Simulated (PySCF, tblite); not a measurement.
# Si2H6: changes of charge, part 4 of 4

tblite 0.8.0 and PySCF 2.14.0. Atoms count from 0.

### Step 37. Changes of charge: MP2/ma-def2-TZVP

This step combines the energies above: geometries from PBE0-D3(BJ)/ma-def2-SVP, zero-point and thermal terms from PBE0-D3(BJ)/ma-def2-SVP.

What the job is given:

```
{"job": {"kind": "rx", "dirs": [1, -1], "geom": {"xc": "PBE0", "basis": "ma-def2-SVP", "d3": "d3bj", "grid": 1}, "hess": 1, "level": {"xc": "MP2", "basis": "ma-def2-TZVP"}}, "charge": 0, "multiplicity": 1}
Si    -1.165499     0.105121    -0.037385
Si     1.170014    -0.101011     0.024919
H     -1.743184    -0.846052    -1.035614
H     -1.550350     1.497167    -0.423135
H     -1.747097    -0.198215     1.305980
H      1.556534    -1.495014     0.401840
H      1.745113     0.844233     1.030254
H      1.752712     0.212340    -1.315670
```

Output (the driver's rows laid out field by field):

```text
ionisation and electron attachment, MP2/ma-def2-TZVP // PBE0-D3(BJ)/ma-def2-SVP

row 1
  change                  oxidation
  charge                  1
  multiplicity            2
  vertical_ev             10.5487
  vertical_s2             0.758
  formula                 H6Si2
  smiles                  [SiH3+].[SiH3]
  kept                    no
  pieces                  2
  point_group             D3d
  adiabatic_electronic_ev 9.4793
  adiabatic_ev            9.4118
  free_energy_ev          9.3591
  s2                      0.756
  bonds_moved             0 1 2.345 2.687; 1 7 1.495 1.482; 0 4 1.495 1.483; 1 5 1.495 1.483
  spin_on                 0 Si 0.478; 1 Si 0.478
  charge_moved            1 Si 0.282; 0 Si 0.281
  vertical_back_ev        8.3776
  relaxation_parent_ev    1.1017
  relaxation_ion_ev       1.0694
  reorganisation_ev       2.1711

row 2
  change                  reduction
  charge                  -1
  multiplicity            2
  vertical_ev             -0.9292
  vertical_s2             0.751
  formula                 H6Si2
  smiles                  [SiH3-].[SiH3]
  kept                    no
  pieces                  2
  point_group             C2h
  adiabatic_electronic_ev -0.9798
  adiabatic_ev            -0.8521
  free_energy_ev          -0.793
  s2                      0.786
  bonds_moved             0 1 2.345 2.531; 1 5 1.495 1.567; 0 3 1.495 1.566; 0 4 1.495 1.52
  spin_on                 1 Si 0.412; 0 Si 0.412; 5 H 0.131; 3 H 0.131
  charge_moved            1 Si -0.289; 0 Si -0.289; 5 H -0.099; 3 H -0.099
  vertical_back_ev        0.5497
  relaxation_parent_ev    1.5294
  relaxation_ion_ev       -0.0506
  reorganisation_ev       1.4788
  faults                  relaxed_structure_higher_than_vertical
```

Run time: 24 s. Hardware: 1 thread of Arm Neoverse V2, shared host; peak memory 0.57 GiB.

Energy taken up on oxidation, or given off on reduction (eV; adiabatic with zero-point energy):

```
                    change                              product  vertical  adiabatic  free energy  reorganisation  ⟨S²⟩
oxidation (multiplicity 2)  H6Si2 (held by a long bond, 2.69 Å)     10.55       9.41         9.36            2.17  0.76
reduction (multiplicity 2)  H6Si2 (held by a long bond, 2.53 Å)     -0.93      -0.85        -0.79            1.48  0.79
```

On oxidation to multiplicity 2 charge changes most on Si1 (+0.28 e), Si0 (+0.28 e); the spin sits on Si0 (0.48), Si1 (0.48); the bond Si0–Si1 goes from 2.345 to 2.687 Å.

On reduction to multiplicity 2 charge changes most on Si1 (-0.29 e), Si0 (-0.29 e), H5 (-0.10 e); the spin sits on Si1 (0.41), Si0 (0.41), H5 (0.13); the bond Si0–Si1 goes from 2.345 to 2.531 Å.

The driver flags rows whose values are rough: a relaxed structure above the vertical one (reduction).

### Step 38. Single point (Si2H6): HF/ma-def2-TZVP

Geometry: PBE0-D3(BJ)/ma-def2-SVP.

What the job is given:

```
{"job": {"kind": "sp", "xc": "HF", "basis": "ma-def2-TZVP", "grid": 2}, "charge": 0, "multiplicity": 1}
Si    -1.165499     0.105121    -0.037385
Si     1.170014    -0.101011     0.024919
H     -1.743184    -0.846052    -1.035614
H     -1.550350     1.497167    -0.423135
H     -1.747097    -0.198215     1.305980
H      1.556534    -1.495014     0.401840
H      1.745113     0.844233     1.030254
H      1.752712     0.212340    -1.315670
```

Standard output:

```text
final grid: 56088 points
cycle   1  E = -581.3289983110  dE = -4.636e-01  |g| = 2.440e-01  |ddm| = 1.803e+00
cycle   2  E = -581.3605479783  dE = -3.155e-02  |g| = 7.438e-02  |ddm| = 2.702e-01
cycle   3  E = -581.3638649045  dE = -3.317e-03  |g| = 2.479e-02  |ddm| = 1.073e-01
cycle   4  E = -581.3641963364  dE = -3.314e-04  |g| = 3.714e-03  |ddm| = 3.023e-02
cycle   5  E = -581.3642093739  dE = -1.304e-05  |g| = 9.235e-04  |ddm| = 7.029e-03
cycle   6  E = -581.3642102051  dE = -8.313e-07  |g| = 1.121e-04  |ddm| = 2.500e-03
cycle   7  E = -581.3642102180  dE = -1.284e-08  |g| = 2.337e-05  |ddm| = 3.517e-04
cycle   8  E = -581.3642102185  dE = -5.429e-10  |g| = 5.080e-06  |ddm| = 6.965e-05
converged SCF energy = -581.3642102185
```

Run time: 0.46 s. Hardware: 1 thread of Arm Neoverse V2, shared host.

### Step 39. Single point (Si₂H₆+ (doublet)): HF/ma-def2-TZVP

Geometry: PBE0-D3(BJ)/ma-def2-SVP, that of another charge or spin state.

The job, as its differences from that of step 38:

```diff
@@ -1,2 +1,2 @@
-{"job": {"kind": "sp", "xc": "HF", "basis": "ma-def2-TZVP", "grid": 2}, "charge": 0, "multiplicity": 1}
+{"job": {"kind": "sp", "xc": "HF", "basis": "ma-def2-TZVP", "grid": 2}, "charge": 1, "multiplicity": 2}
 Si    -1.165499     0.105121    -0.037385
```

Standard output:

```text
final grid: 56088 points
cycle   1  E = -580.9999123787  dE = -4.078e-02  |g| = 6.554e-02  |ddm| = 3.139e-01
cycle   2  E = -581.0034005671  dE = -3.488e-03  |g| = 2.391e-02  |ddm| = 8.180e-02
cycle   3  E = -581.0039076193  dE = -5.071e-04  |g| = 9.480e-03  |ddm| = 2.077e-02
cycle   4  E = -581.0040947610  dE = -1.871e-04  |g| = 1.610e-03  |ddm| = 1.876e-02
cycle   5  E = -581.0041000200  dE = -5.259e-06  |g| = 6.631e-04  |ddm| = 2.776e-03
cycle   6  E = -581.0041009696  dE = -9.497e-07  |g| = 2.602e-04  |ddm| = 1.309e-03
cycle   7  E = -581.0041011580  dE = -1.884e-07  |g| = 6.118e-05  |ddm| = 5.831e-04
cycle   8  E = -581.0041011683  dE = -1.030e-08  |g| = 3.035e-05  |ddm| = 1.270e-04
cycle   9  E = -581.0041011714  dE = -3.092e-09  |g| = 1.243e-05  |ddm| = 9.849e-05
converged SCF energy = -581.0041011714
```

It took 0.65 s on 1 thread of Arm Neoverse V2, shared host.

### Step 40. Single point (Si2H6): HF/ma-def2-TZVP

Geometry: PBE0-D3(BJ)/ma-def2-SVP, that of another charge or spin state.

What the job is given:

```
{"job": {"kind": "sp", "xc": "HF", "basis": "ma-def2-TZVP", "grid": 2}, "charge": 0, "multiplicity": 1}
Si    -1.334115     0.125203    -0.041410
Si     1.340726    -0.120970     0.029286
H     -1.603517    -0.894581    -1.084996
H     -1.390114     1.556301    -0.427002
H     -1.599302    -0.231094     1.373245
H      1.396353    -1.551354     0.416036
H      1.606025     0.900412     1.071831
H      1.602706     0.234791    -1.385811
```

Standard output:

```text
final grid: 56088 points
cycle   1  E = -581.2852068820  dE = -5.557e-01  |g| = 2.355e-01  |ddm| = 1.824e+00
cycle   2  E = -581.3147915104  dE = -2.958e-02  |g| = 6.926e-02  |ddm| = 2.518e-01
cycle   3  E = -581.3178840850  dE = -3.093e-03  |g| = 2.079e-02  |ddm| = 1.049e-01
cycle   4  E = -581.3181135157  dE = -2.294e-04  |g| = 4.139e-03  |ddm| = 2.590e-02
cycle   5  E = -581.3181327039  dE = -1.919e-05  |g| = 1.254e-03  |ddm| = 9.154e-03
cycle   6  E = -581.3181350091  dE = -2.305e-06  |g| = 2.274e-04  |ddm| = 4.639e-03
cycle   7  E = -581.3181350847  dE = -7.568e-08  |g| = 4.318e-05  |ddm| = 1.025e-03
cycle   8  E = -581.3181350875  dE = -2.764e-09  |g| = 1.242e-05  |ddm| = 1.723e-04
converged SCF energy = -581.3181350875
```

It took 0.44 s on 1 thread of Arm Neoverse V2, shared host.

### Step 41. Single point (Si2H6+ (doublet), [SiH3+].[SiH3]): HF/ma-def2-TZVP

Geometry: PBE0-D3(BJ)/ma-def2-SVP.

The job, as its differences from that of step 40:

```diff
@@ -1,2 +1,2 @@
-{"job": {"kind": "sp", "xc": "HF", "basis": "ma-def2-TZVP", "grid": 2}, "charge": 0, "multiplicity": 1}
+{"job": {"kind": "sp", "xc": "HF", "basis": "ma-def2-TZVP", "grid": 2}, "charge": 1, "multiplicity": 2}
 Si    -1.334115     0.125203    -0.041410
```

Standard output:

```text
final grid: 56088 points
cycle   1  E = -581.0457366663  dE = -3.746e-02  |g| = 5.672e-02  |ddm| = 2.977e-01
cycle   2  E = -581.0480432731  dE = -2.307e-03  |g| = 1.746e-02  |ddm| = 7.035e-02
cycle   3  E = -581.0483350023  dE = -2.917e-04  |g| = 6.770e-03  |ddm| = 1.637e-02
cycle   4  E = -581.0484255076  dE = -9.051e-05  |g| = 1.554e-03  |ddm| = 1.252e-02
cycle   5  E = -581.0484304385  dE = -4.931e-06  |g| = 6.543e-04  |ddm| = 2.847e-03
cycle   6  E = -581.0484314248  dE = -9.863e-07  |g| = 2.426e-04  |ddm| = 1.549e-03
cycle   7  E = -581.0484315873  dE = -1.626e-07  |g| = 5.404e-05  |ddm| = 7.175e-04
cycle   8  E = -581.0484315951  dE = -7.733e-09  |g| = 1.729e-05  |ddm| = 1.668e-04
converged SCF energy = -581.0484315951
```

It took 0.58 s on 1 thread of Arm Neoverse V2, shared host.

### Step 42. Single point (Si2H6− (doublet)): HF/ma-def2-TZVP

Geometry: PBE0-D3(BJ)/ma-def2-SVP, that of another charge or spin state.

What the job is given:

```
{"job": {"kind": "sp", "xc": "HF", "basis": "ma-def2-TZVP", "grid": 2}, "charge": -1, "multiplicity": 2}
Si    -1.165499     0.105121    -0.037385
Si     1.170014    -0.101011     0.024919
H     -1.743184    -0.846052    -1.035614
H     -1.550350     1.497167    -0.423135
H     -1.747097    -0.198215     1.305980
H      1.556534    -1.495014     0.401840
H      1.745113     0.844233     1.030254
H      1.752712     0.212340    -1.315670
```

Standard output:

```text
final grid: 56088 points
cycle   1  E = -581.3239341004  dE = -3.768e-04  |g| = 4.162e-03  |ddm| = 4.079e-02
cycle   2  E = -581.3239589098  dE = -2.481e-05  |g| = 1.405e-03  |ddm| = 2.242e-01
cycle   3  E = -581.3239644106  dE = -5.501e-06  |g| = 6.483e-04  |ddm| = 2.237e-01
cycle   4  E = -581.3239659164  dE = -1.506e-06  |g| = 2.546e-04  |ddm| = 1.901e-01
cycle   5  E = -581.3239661579  dE = -2.415e-07  |g| = 8.165e-05  |ddm| = 1.170e-01
cycle   6  E = -581.3239661761  dE = -1.824e-08  |g| = 3.646e-05  |ddm| = 2.190e-02
cycle   7  E = -581.3239661807  dE = -4.588e-09  |g| = 9.393e-06  |ddm| = 3.827e-03
converged SCF energy = -581.3239661807
```

Run time: 0.54 s. Hardware: 1 thread of Arm Neoverse V2, shared host.

### Step 43. Single point (Si₂H₆): HF/ma-def2-TZVP

Geometry: PBE0-D3(BJ)/ma-def2-SVP, that of another charge or spin state.

What the job is given:

```
{"job": {"kind": "sp", "xc": "HF", "basis": "ma-def2-TZVP", "grid": 2}, "charge": 0, "multiplicity": 1}
Si    -1.206799     0.358421    -0.107691
Si     1.215691    -0.349198     0.082971
H     -1.767448    -0.678805    -1.066266
H     -2.172467     1.550605    -0.423941
H     -1.772662    -0.073372     1.234841
H      2.181513    -1.541425     0.398814
H      1.775985     0.687656     1.042138
H      1.781771     0.083293    -1.259234
```

Standard output:

```text
final grid: 56088 points
cycle   1  E = -581.2651187106  dE = -6.003e-01  |g| = 2.615e-01  |ddm| = 1.802e+00
cycle   2  E = -581.2986705331  dE = -3.355e-02  |g| = 7.819e-02  |ddm| = 3.033e-01
cycle   3  E = -581.3019855201  dE = -3.315e-03  |g| = 2.742e-02  |ddm| = 1.098e-01
cycle   4  E = -581.3024566917  dE = -4.712e-04  |g| = 4.271e-03  |ddm| = 3.864e-02
cycle   5  E = -581.3024753504  dE = -1.866e-05  |g| = 1.135e-03  |ddm| = 7.819e-03
cycle   6  E = -581.3024768123  dE = -1.462e-06  |g| = 1.762e-04  |ddm| = 3.081e-03
cycle   7  E = -581.3024768467  dE = -3.441e-08  |g| = 3.764e-05  |ddm| = 5.017e-04
cycle   8  E = -581.3024768482  dE = -1.493e-09  |g| = 7.927e-06  |ddm| = 1.030e-04
converged SCF energy = -581.3024768482
```

It took 0.43 s on 1 thread of Arm Neoverse V2, shared host.

### Step 44. Single point (Si2H6− (doublet), [SiH3-].[SiH3]): HF/ma-def2-TZVP

Geometry: PBE0-D3(BJ)/ma-def2-SVP.

The job, as its differences from that of step 43:

```diff
@@ -1,2 +1,2 @@
-{"job": {"kind": "sp", "xc": "HF", "basis": "ma-def2-TZVP", "grid": 2}, "charge": 0, "multiplicity": 1}
+{"job": {"kind": "sp", "xc": "HF", "basis": "ma-def2-TZVP", "grid": 2}, "charge": -1, "multiplicity": 2}
 Si    -1.206799     0.358421    -0.107691
```

Standard output:

```text
final grid: 56088 points
cycle   1  E = -581.2999381485  dE = -1.330e-02  |g| = 4.241e-02  |ddm| = 2.017e-01
cycle   2  E = -581.3042802810  dE = -4.342e-03  |g| = 2.985e-02  |ddm| = 2.397e+00
cycle   3  E = -581.3059807526  dE = -1.700e-03  |g| = 1.988e-02  |ddm| = 7.828e-01
cycle   4  E = -581.3089158392  dE = -2.935e-03  |g| = 5.601e-03  |ddm| = 2.400e+00
cycle   5  E = -581.3089638035  dE = -4.796e-05  |g| = 2.118e-03  |ddm| = 2.198e-02
cycle   6  E = -581.3089848176  dE = -2.101e-05  |g| = 1.228e-03  |ddm| = 3.780e-02
cycle   7  E = -581.3089882884  dE = -3.471e-06  |g| = 6.479e-04  |ddm| = 5.542e-02
cycle   8  E = -581.3089891015  dE = -8.131e-07  |g| = 8.268e-05  |ddm| = 2.425e-02
cycle   9  E = -581.3089891213  dE = -1.979e-08  |g| = 4.045e-05  |ddm| = 9.010e-04
cycle  10  E = -581.3089891256  dE = -4.340e-09  |g| = 9.962e-06  |ddm| = 1.703e-03
converged SCF energy = -581.3089891256
```

Run time: 0.69 s. Hardware: 1 thread of Arm Neoverse V2, shared host.

### Step 45. Changes of charge: HF/ma-def2-TZVP

This step combines the energies above: geometries from PBE0-D3(BJ)/ma-def2-SVP, zero-point and thermal terms from PBE0-D3(BJ)/ma-def2-SVP.

What the job is given:

```
{"job": {"kind": "rx", "dirs": [1, -1], "geom": {"xc": "PBE0", "basis": "ma-def2-SVP", "d3": "d3bj", "grid": 1}, "hess": 1, "level": {"xc": "HF", "basis": "ma-def2-TZVP"}}, "charge": 0, "multiplicity": 1}
Si    -1.165499     0.105121    -0.037385
Si     1.170014    -0.101011     0.024919
H     -1.743184    -0.846052    -1.035614
H     -1.550350     1.497167    -0.423135
H     -1.747097    -0.198215     1.305980
H      1.556534    -1.495014     0.401840
H      1.745113     0.844233     1.030254
H      1.752712     0.212340    -1.315670
```

Output (the driver's rows laid out field by field):

```text
ionisation and electron attachment, HF/ma-def2-TZVP // PBE0-D3(BJ)/ma-def2-SVP

row 1
  change                  oxidation
  charge                  1
  multiplicity            2
  vertical_ev             9.7991
  vertical_s2             0.758
  formula                 H6Si2
  smiles                  [SiH3+].[SiH3]
  kept                    no
  pieces                  2
  point_group             D3d
  adiabatic_electronic_ev 8.5928
  adiabatic_ev            8.5253
  free_energy_ev          8.4726
  s2                      0.756
  bonds_moved             0 1 2.345 2.687; 1 7 1.495 1.482; 0 4 1.495 1.483; 1 5 1.495 1.483
  spin_on                 0 Si 0.478; 1 Si 0.478
  charge_moved            1 Si 0.282; 0 Si 0.281
  vertical_back_ev        7.339
  relaxation_parent_ev    1.2538
  relaxation_ion_ev       1.2063
  reorganisation_ev       2.4601

row 2
  change                  reduction
  charge                  -1
  multiplicity            2
  vertical_ev             -1.0951
  vertical_s2             0.751
  formula                 H6Si2
  smiles                  [SiH3-].[SiH3]
  kept                    no
  pieces                  2
  point_group             C2h
  adiabatic_electronic_ev -1.5026
  adiabatic_ev            -1.3749
  free_energy_ev          -1.3159
  s2                      0.786
  bonds_moved             0 1 2.345 2.531; 1 5 1.495 1.567; 0 3 1.495 1.566; 0 4 1.495 1.52
  spin_on                 1 Si 0.412; 0 Si 0.412; 5 H 0.131; 3 H 0.131
  charge_moved            1 Si -0.289; 0 Si -0.289; 5 H -0.099; 3 H -0.099
  vertical_back_ev        0.1772
  relaxation_parent_ev    1.6799
  relaxation_ion_ev       -0.4075
  reorganisation_ev       1.2724
  faults                  relaxed_structure_higher_than_vertical
```

Wall time 4 s (1 thread of Arm Neoverse V2, shared host).

Energy taken up on oxidation, or given off on reduction (eV; adiabatic with zero-point energy):

```
                    change                              product  vertical  adiabatic  free energy  reorganisation  ⟨S²⟩
oxidation (multiplicity 2)  H6Si2 (held by a long bond, 2.69 Å)      9.80       8.53         8.47            2.46  0.76
reduction (multiplicity 2)  H6Si2 (held by a long bond, 2.53 Å)     -1.10      -1.37        -1.32            1.27  0.79
```

On oxidation to multiplicity 2 charge changes most on Si1 (+0.28 e), Si0 (+0.28 e); the spin sits on Si0 (0.48), Si1 (0.48); the bond Si0–Si1 goes from 2.345 to 2.687 Å.

On reduction to multiplicity 2 charge changes most on Si1 (-0.29 e), Si0 (-0.29 e), H5 (-0.10 e); the spin sits on Si1 (0.41), Si0 (0.41), H5 (0.13); the bond Si0–Si1 goes from 2.345 to 2.531 Å.

The driver flags rows whose values are rough: a relaxed structure above the vertical one (reduction).

### Step 46. Summary of results

What follows sums up all 4 parts.

```
                                    quantity                                                                          value
   strongest single infrared mode (GFN2-xTB)                                                          748 cm⁻¹, 1229 km/mol
                zero-point energy (GFN2-xTB)                                                                  29.4 kcal/mol
                                 point group                                                                            D3d
        rotational constants (main isotopes)                                                          42.48, 5.05, 5.05 GHz
ionisation energy (PBE0-D3(BJ)/ma-def2-TZVP)                                           vertical 10.48 eV, adiabatic 9.48 eV
electron affinity (PBE0-D3(BJ)/ma-def2-TZVP)  vertical -0.48 eV, adiabatic -0.44 eV (unbound: the value hangs on the basis)
    ionisation energy (CCSD(T)/ma-def2-TZVP)                                           vertical 10.55 eV, adiabatic 9.48 eV
    electron affinity (CCSD(T)/ma-def2-TZVP)  vertical -0.86 eV, adiabatic -0.72 eV (unbound: the value hangs on the basis)
        ionisation energy (MP2/ma-def2-TZVP)                                           vertical 10.55 eV, adiabatic 9.41 eV
        electron affinity (MP2/ma-def2-TZVP)  vertical -0.93 eV, adiabatic -0.85 eV (unbound: the value hangs on the basis)
         ionisation energy (HF/ma-def2-TZVP)                                            vertical 9.80 eV, adiabatic 8.53 eV
         electron affinity (HF/ma-def2-TZVP)  vertical -1.10 eV, adiabatic -1.37 eV (unbound: the value hangs on the basis)
```

What this shows: No mode is imaginary among the 18: a minimum at this level. The strongest single mode, at 748 cm⁻¹, has its largest shares on H2, H4, H6 and H5 (the list is cut at 4 atoms). Unscaled tight-binding wavenumbers are off by several per cent, some by more. Its intensities can rank the bands wrongly. The optimisation took 5 steps and gained 0.092 eV; among the close pairs (by a distance rule), Si0–Si1 changed most, from 2.305 to 2.345 Å (PBE0/ma-def2-SVP). At PBE0-D3(BJ)/ma-def2-TZVP, relaxation with the zero-point term after oxidation moves the energy taken up from 10.48 eV (vertical) to 9.48 eV (adiabatic, with zero-point energy). At PBE0-D3(BJ)/ma-def2-TZVP, relaxation with the zero-point term after reduction moves the energy given off from -0.48 eV (vertical) to -0.44 eV (adiabatic, with zero-point energy). The driver flags rows whose values are rough: a relaxed structure above the vertical one (reduction).

Measured adiabatic value: 9.74 eV (NIST CCCBDB values in ase.data.cccbdb_ip); the calculated adiabatic value at PBE0-D3(BJ)/ma-def2-TZVP, 9.48 eV, differs by -0.26 eV.
